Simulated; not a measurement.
According to DFT-PBE with PAW potentials, Mg2Si in the fluorite or antifluorite type structure (Fm-3m) relaxes to a = 6.364 Å. Mg has 4 nearest neighbours from 2.76 Å (tetrahedral); Si has 8 nearest neighbours from 2.76 Å (cubic). Against the elements it lies at -0.16 eV/atom, with no fitted shifts.

The Kohn–Sham gap is 0.22 eV (indirect). The valence maximum lies at Γ and the conduction minimum at X (3 equivalent valleys).

Measured, for comparison: gap (eV) 0.77 [indirect, Γ–X; temperature not stated; as given in Byungki Ryu, Sungjin Park, Eun-Ae Choi et al., Journal of the Korean Physical Society (2019), arXiv:1905.06140] against 0.22; ΔH_f (eV/atom) -0.27 [room temperature; 298 K; as given in Amanda Wang, Ryan Kingsbury, Matthew McDermott et al., Scientific Reports (2021), doi:10.1038/s41598-021-94550-5] against -0.16. The calculation is for a static lattice.

Symmetry was held in the PBE relaxation. The references are the lowest solids computed at this level, not always the standard phases.

Potentials: the earlier of the program's two PAW sets.
